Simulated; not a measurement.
# BPH2 (triplet): one geometry, many settings at a displaced geometry (v2)

Aim: run BPH2 (triplet) at one geometry under a spread of methods and options, and see what each costs and gives.

Computed with an electronic-structure code, Gaussian basis. Level: the settings change from run to run.

28 further runs of the same task are left out: 3 for a known fault of the program, 13 that didn't finish, 12 set aside as unsound or not needed.

## 1. The geometry

The geometry is a PBE0/def2-TZVP stationary point (not a proven minimum) with its atoms shifted at random (size 0.100 Å).

4 atoms, charge 0, spin multiplicity 3.

Atoms are counted from 1 here; the program's logs count them from 0.

Bond lengths: B1–P2 1.883 Å, B1–H3 1.182 Å, B1–H4 1.277 Å. Angles: P2–B1–H3 120.3°, P2–B1–H4 119.6°, H3–B1–H4 119.2°.

## 2. CCSDT on UHF/STO-3G

in.yaml reads:

```yaml
crystal:
  periodic: [false, false, false]
  atoms:
    - {symbol: B, position_ang: [0.118741, -0.003543, 1.298220]}
    - {symbol: P, position_ang: [-0.046134, 0.004831, -0.577965]}
    - {symbol: H, position_ang: [0.030487, 1.004204, 1.909011]}
    - {symbol: H, position_ang: [0.113595, -1.114659, 1.927225]}
basis:
  gaussian: {orbitals: STO-3G}
magnetization: {spin_polarized: true, initial_magnetization: 2}
correlation: {method: ccsdt, electrons: outside_noble_gas}
scf: {omitted_lower_state_checks: [cluster_reference]}
```

The run is started by

```console
$ dft run in.yaml --threads 1 --pin off --events-out ev --progress --plain --max-ram 2393MiB
```

What it wrote:

```text
Functional definition: HF
  name "HF"
  cite "Fock, Z. Phys. 61, 126 (1930) doi:10.1007/BF01340294"
  parent pbe
  exchange = exact_x
  correlation = 0
these checks for a lower state are left out or cut short: cluster_reference
257 factors; integrals over basis functions are off by at most 4.5e-8 eV
mean field evaluation 1: about -9860.2046 eV, gradient 8.2e0 eV
mean field evaluation 2: about -9860.2157 eV, gradient 8.1e0 eV
mean field evaluation 4: about -9860.9586 eV, gradient 8.4e-1 eV
mean field evaluation 8: about -9860.9761 eV, gradient 8.1e-3 eV
mean field -9860.97606650 eV, -362.3841864343 hartree, gradient 6.8e-7 eV, S^2 2.007608; 0 other end points of the search recorded, 0 dependent functions left out
6 core orbitals not correlated: weight in the atoms' cores, before any rotation towards them, 1.000 or more for the frozen orbitals, at most 0.000 for the correlated occupied ones
reference -9860.97606650 eV, -362.3841864343 hartree; 6, 4 occupied and 4, 6 virtual orbitals, 257 factors
second order -1.29106563 eV of doubles, -0.00000000 eV of singles
cycle   1  -1.63034735 eV  change   -3.4e-1 eV  update   5.8e-2
cycle   2  -1.85362823 eV  change   -2.2e-1 eV  update   2.8e-2
cycle   3  -1.88746627 eV  change   -3.4e-2 eV  update   1.2e-2
cycle   4  -1.89389559 eV  change   -6.4e-3 eV  update   6.3e-3
cycle   5  -1.89248372 eV  change    1.4e-3 eV  update   2.2e-3
cycle   6  -1.89180722 eV  change    6.8e-4 eV  update   1.0e-3
cycle   7  -1.89177088 eV  change    3.6e-5 eV  update   5.9e-4
cycle   8  -1.89195395 eV  change   -1.8e-4 eV  update   3.8e-4
cycle   9  -1.89208029 eV  change   -1.3e-4 eV  update   2.6e-4
cycle  10  -1.89203147 eV  change    4.9e-5 eV  update   1.3e-4
cycle  11  -1.89202986 eV  change    1.6e-6 eV  update   7.3e-5
cycle  12  -1.89201577 eV  change    1.4e-5 eV  update   3.1e-5
cycle  13  -1.89202710 eV  change   -1.1e-5 eV  update   1.3e-5
cycle  14  -1.89202284 eV  change    4.3e-6 eV  update   5.2e-6
cycle  15  -1.89201651 eV  change    6.3e-6 eV  update   2.8e-6
cycle  16  -1.89201420 eV  change    2.3e-6 eV  update   1.3e-6
cycle  17  -1.89201383 eV  change    3.8e-7 eV  update   7.8e-7
Total energy: -9862.86808033 eV, -362.4537166600 hartree
Checks for a lower state left out: cluster_reference
```

It took 1.5 s on 1 thread of Intel Xeon at 2.50GHz, shared host.

From the report: ⟨S²⟩ of the determinant 2.008 (pure triplet: 2.00); correlation -1.8920 eV; T1 0.021; largest double amplitude 0.06.

## 3. CCSD on UHF/cc-pVDZ

Edit in.yaml of step 2 so:

```diff
@@ -8,5 +8,4 @@
 basis:
-  gaussian: {orbitals: STO-3G}
+  gaussian: {orbitals: cc-pVDZ, point_charges: [{charge: -0.50, position_ang: [3.265, -0.230, 0.593]}]}
 magnetization: {spin_polarized: true, initial_magnetization: 2}
-correlation: {method: ccsdt, electrons: outside_noble_gas}
-scf: {omitted_lower_state_checks: [cluster_reference]}
+correlation: {method: ccsd, electrons: outside_noble_gas}
```

Launched as before.

What it wrote:

```text
Functional definition: HF
  name "HF"
  cite "Fock, Z. Phys. 61, 126 (1930) doi:10.1007/BF01340294"
  parent pbe
  exchange = exact_x
  correlation = 0
409 factors; integrals over basis functions are off by at most 9.0e-4 eV
mean field evaluation 1: about -9973.0365 eV, gradient 8.4e0 eV
mean field evaluation 2: about -9973.0670 eV, gradient 8.5e0 eV
mean field evaluation 4: about -9974.0632 eV, gradient 8.8e-1 eV
mean field evaluation 8: about -9974.0862 eV, gradient 1.1e-3 eV
mean field evaluation 16: about -9974.0252 eV, gradient 8.8e-1 eV
mean field evaluation 32: about -9971.9613 eV, gradient 6.5e-2 eV
mean field evaluation 64: about -9968.2508 eV, gradient 1.4e1 eV
mean field -9974.08619585 eV, -366.5409070189 hartree, gradient 2.7e-6 eV, S^2 2.017961; 2 other end points of the search recorded, 0 dependent functions left out
determinant -9974.08619585 eV, -366.5409070189 hartree, with singles and doubles -9979.37150016 eV, -366.7351383699 hartree
determinant -9971.96177650 eV, -366.4628360480 hartree, with singles and doubles -9977.57382279 eV, -366.6690749451 hartree
determinant -9970.91316783 eV, -366.4243003901 hartree, with singles and doubles -9976.34432403 eV, -366.6238916989 hartree
6 core orbitals not correlated: weight in the atoms' cores, before any rotation towards them, 1.000 or more for the frozen orbitals, at most 0.000 for the correlated occupied ones
reference -9974.08619585 eV, -366.5409070189 hartree; 6, 4 occupied and 30, 32 virtual orbitals, 409 factors
second order -4.28810649 eV of doubles, -0.00000000 eV of singles
cycle   1  -5.28534187 eV  change   -3.8e-5 eV  update   5.3e-4
cycle   2  -5.28540610 eV  change   -6.4e-5 eV  update   3.4e-4
cycle   3  -5.28539428 eV  change    1.2e-5 eV  update   1.5e-4
cycle   4  -5.28538438 eV  change    9.9e-6 eV  update   7.9e-5
cycle   5  -5.28546172 eV  change   -7.7e-5 eV  update   4.0e-5
cycle   6  -5.28549687 eV  change   -3.5e-5 eV  update   2.8e-5
cycle   7  -5.28547382 eV  change    2.3e-5 eV  update   1.7e-5
cycle   8  -5.28545856 eV  change    1.5e-5 eV  update   5.2e-6
cycle   9  -5.28545920 eV  change   -6.4e-7 eV  update   1.9e-6
Total energy: -9979.37165504 eV, -366.7351440618 hartree
```

It took 7 s on 1 thread of Intel Xeon at 2.50GHz, shared host.

From the report: ⟨S²⟩ of the determinant 2.018 (pure triplet: 2.00); correlation -5.2855 eV; T1 0.019; largest double amplitude 0.04.

## 4. FCI states/STO-3G

in.yaml reads:

```yaml
crystal:
  periodic: [false, false, false]
  atoms:
    - {symbol: B, position_ang: [0.118741, -0.003543, 1.298220]}
    - {symbol: P, position_ang: [-0.046134, 0.004831, -0.577965]}
    - {symbol: H, position_ang: [0.030487, 1.004204, 1.909011]}
    - {symbol: H, position_ang: [0.113595, -1.114659, 1.927225]}
basis:
  gaussian: {orbitals: STO-3G}
magnetization: {spin_polarized: false, initial_magnetization: 2}
correlation: {active_space: {window: {electrons: 10, orbitals: 10}, states: [{multiplicity: 3, weights: [1, 1]}, {multiplicity: 5, weights: [1, 1, 1]}], fixed_orbitals: true}}
```

The command is unchanged.

What it wrote:

```text
Functional definition: HF
  name "HF"
  cite "Fock, Z. Phys. 61, 126 (1930) doi:10.1007/BF01340294"
  parent pbe
  exchange = exact_x
  correlation = 0
257 factors; integrals over basis functions are off by at most 4.5e-8 eV
mean field evaluation 1: about -9860.1653 eV, gradient 1.1e1 eV
mean field evaluation 2: about -9860.1766 eV, gradient 1.1e1 eV
mean field evaluation 4: about -9860.9054 eV, gradient 1.1e0 eV
mean field evaluation 8: about -9860.9131 eV, gradient 3.0e-5 eV
mean field -9860.91313118 eV, -362.3818736038 hartree, gradient 1.1e-6 eV, S^2 2.000000; 0 other end points of the search recorded, 0 dependent functions left out
reference -9860.91313118 eV, -362.3818736038 hartree; 12, 10 occupied and 4, 6 virtual orbitals, 257 factors
state -9862.86837809 eV, -362.4537276024 hartree
state -9860.93839974 eV, -362.3828022062 hartree
state -9858.43658491 eV, -362.2908622073 hartree
state -9855.02135326 eV, -362.1653547590 hartree
state -9852.61728097 eV, -362.0770067317 hartree
Total energy: -9857.97639939 eV, -362.2739507013 hartree
```

Wall time 3 s (1 thread of Intel Xeon at 2.50GHz, shared host).

## 5. NEVPT4(SD)(4,7)/6-31G

in.yaml reads:

```yaml
crystal:
  periodic: [false, false, false]
  atoms:
    - {symbol: B, position_ang: [0.118741, -0.003543, 1.298220]}
    - {symbol: P, position_ang: [-0.046134, 0.004831, -0.577965]}
    - {symbol: H, position_ang: [0.030487, 1.004204, 1.909011]}
    - {symbol: H, position_ang: [0.113595, -1.114659, 1.927225]}
basis:
  gaussian: {orbitals: 6-31G}
magnetization: {spin_polarized: false, initial_magnetization: 2}
correlation: {method: fic_nevpt4_sd, electrons: valence, active_space: {window: {electrons: 4, orbitals: 7}, states: [{multiplicity: 3, weights: [1, 1]}]}}
```

Same command.

What it wrote:

```text
Functional definition: HF
  name "HF"
  cite "Fock, Z. Phys. 61, 126 (1930) doi:10.1007/BF01340294"
  parent pbe
  exchange = exact_x
  correlation = 0
558 factors; integrals over basis functions are off by at most 9.6e-8 eV
mean field evaluation 1: about -9971.6261 eV, gradient 9.4e0 eV
mean field evaluation 2: about -9971.6247 eV, gradient 9.4e0 eV
mean field evaluation 4: about -9972.4196 eV, gradient 5.7e-1 eV
mean field evaluation 8: about -9972.4231 eV, gradient 9.5e-4 eV
mean field -9972.42312214 eV, -366.4797901876 hartree, gradient 2.4e-6 eV, S^2 2.000000; 0 other end points of the search recorded, 0 dependent functions left out
reference -9972.42312214 eV, -366.4797901876 hartree; 12, 10 occupied and 14, 16 virtual orbitals, 558 factors
state -9972.89528871 eV, -366.4971419888 hartree
state -9971.23600394 eV, -366.4361643982 hartree
state -9972.89528871 eV, -366.4971419888 hartree; corrected -9975.22112256 eV, -366.5826148065 hartree
state -9971.23600394 eV, -366.4361643982 hartree; corrected -9973.86200361 eV, -366.5326681060 hartree
Total energy: -9974.54156309 eV, -366.5576414563 hartree
```

Wall time 10 s (1 thread of Intel Xeon at 2.50GHz, shared host).

From the report: 441 determinants; active occupations (of the averaged states) 1.48, 1.46, 1.00, 0.04, 0.02, 0.00, 0.00.

## 6. NEVPT2(6,6)/cc-pVDZ

in.yaml reads:

```yaml
crystal:
  periodic: [false, false, false]
  atoms:
    - {symbol: B, position_ang: [0.118741, -0.003543, 1.298220]}
    - {symbol: P, position_ang: [-0.046134, 0.004831, -0.577965]}
    - {symbol: H, position_ang: [0.030487, 1.004204, 1.909011]}
    - {symbol: H, position_ang: [0.113595, -1.114659, 1.927225]}
basis:
  gaussian: {orbitals: cc-pVDZ}
magnetization: {spin_polarized: false, initial_magnetization: 2}
correlation: {method: sc_nevpt2, electrons: outside_noble_gas, active_space: {window: {electrons: 6, orbitals: 6}}}
```

Same command.

What it wrote:

```text
Functional definition: HF
  name "HF"
  cite "Fock, Z. Phys. 61, 126 (1930) doi:10.1007/BF01340294"
  parent pbe
  exchange = exact_x
  correlation = 0
409 factors; integrals over basis functions are off by at most 9.0e-4 eV
mean field evaluation 1: about -9972.7380 eV, gradient 1.1e1 eV
mean field evaluation 2: about -9972.7676 eV, gradient 1.1e1 eV
mean field evaluation 4: about -9973.7319 eV, gradient 9.4e-1 eV
mean field evaluation 8: about -9973.7421 eV, gradient 7.7e-2 eV
mean field -9973.74222533 eV, -366.5282663356 hartree, gradient 5.0e-6 eV, S^2 2.000000; 0 other end points of the search recorded, 0 dependent functions left out
reference -9973.74222533 eV, -366.5282663356 hartree; 12, 10 occupied and 30, 32 virtual orbitals, 409 factors
state -9974.64191103 eV, -366.5613291752 hartree
state -9974.64191103 eV, -366.5613291752 hartree; corrected -9978.27862457 eV, -366.6949759329 hartree
state -9974.52999034 eV, -366.5572161656 hartree
state -9974.52999034 eV, -366.5572161656 hartree; corrected -9978.19163414 eV, -366.6917790936 hartree
state -9974.64191103 eV, -366.5613291752 hartree; corrected -9978.27862457 eV, -366.6949759329 hartree
the orbitals are reached from a further start. From the first start the search ends at -9974.52998361 eV, -366.5572159183 hartree
Total energy: -9978.27862457 eV, -366.6949759329 hartree
```

Wall time 8 s (1 thread of Intel Xeon at 2.50GHz, shared host).

From the report: 400 determinants; active occupations 1.99, 1.97, 1.00, 1.00, 0.03, 0.02.

## 7. BCCD on UHF/6-31G

in.yaml reads:

```yaml
crystal:
  periodic: [false, false, false]
  atoms:
    - {symbol: B, position_ang: [0.118741, -0.003543, 1.298220]}
    - {symbol: P, position_ang: [-0.046134, 0.004831, -0.577965]}
    - {symbol: H, position_ang: [0.030487, 1.004204, 1.909011]}
    - {symbol: H, position_ang: [0.113595, -1.114659, 1.927225]}
basis:
  gaussian: {orbitals: 6-31G}
magnetization: {spin_polarized: true, initial_magnetization: 2}
correlation: {method: bccd, electrons: valence}
```

Launched as before.

What it wrote:

```text
Functional definition: HF
  name "HF"
  cite "Fock, Z. Phys. 61, 126 (1930) doi:10.1007/BF01340294"
  parent pbe
  exchange = exact_x
  correlation = 0
330 factors; integrals over basis functions are off by at most 2.9e-4 eV
mean field evaluation 1: about -9971.6999 eV, gradient 7.3e0 eV
mean field evaluation 2: about -9971.6992 eV, gradient 7.3e0 eV
mean field evaluation 4: about -9972.4803 eV, gradient 7.4e-1 eV
mean field evaluation 8: about -9972.4968 eV, gradient 4.0e-2 eV
mean field evaluation 16: about -9972.4938 eV, gradient 3.4e-1 eV
mean field evaluation 32: about -9972.4969 eV, gradient 6.3e-6 eV
mean field evaluation 64: about -9970.4555 eV, gradient 3.1e0 eV
mean field evaluation 96: about -9969.4673 eV, gradient 7.1e-4 eV
mean field -9972.49692039 eV, -366.4825022232 hartree, gradient 1.5e-6 eV, S^2 2.008967; 3 other end points of the search recorded, 0 dependent functions left out
determinant -9972.49692039 eV, -366.4825022232 hartree, with singles and doubles -9975.23611575 eV, -366.5831657960 hartree
determinant -9970.70350595 eV, -366.4165954582 hartree, with singles and doubles -9973.83009197 eV, -366.5314953751 hartree
determinant -9969.46734793 eV, -366.3711674887 hartree, with singles and doubles -9972.27741882 eV, -366.4744356892 hartree
6 core orbitals not correlated: weight in the atoms' cores, before any rotation towards them, 1.000 or more for the frozen orbitals, at most 0.000 for the correlated occupied ones
reference -9972.49692039 eV, -366.4825022232 hartree; 6, 4 occupied and 14, 16 virtual orbitals, 330 factors
second order -2.12319730 eV of doubles, -0.00000000 eV of singles
cycle   1  -2.73437250 eV  change    4.8e-3 eV  update   7.3e-3
cycle   2  -2.73119949 eV  change    3.2e-3 eV  update   1.4e-3
cycle   3  -2.73057005 eV  change    6.3e-4 eV  update   8.3e-4
cycle   4  -2.73052502 eV  change    4.5e-5 eV  update   4.9e-4
cycle   5  -2.73074441 eV  change   -2.2e-4 eV  update   2.9e-4
cycle   6  -2.73075412 eV  change   -9.7e-6 eV  update   1.9e-4
cycle   7  -2.73074134 eV  change    1.3e-5 eV  update   1.3e-4
cycle   8  -2.73073526 eV  change    6.1e-6 eV  update   5.7e-5
cycle   9  -2.73072370 eV  change    1.2e-5 eV  update   1.8e-5
cycle  10  -2.73072152 eV  change    2.2e-6 eV  update   6.0e-6
Total energy: -9975.22764191 eV, -366.5828543881 hartree
```

Run time: 4.1 s. Hardware: 1 thread of Intel Xeon at 2.50GHz, shared host.

From the report: ⟨S²⟩ of the determinant 2.009 (pure triplet: 2.00); correlation -2.7307 eV; largest double amplitude 0.04.

(Continued in part 2 of 2.)
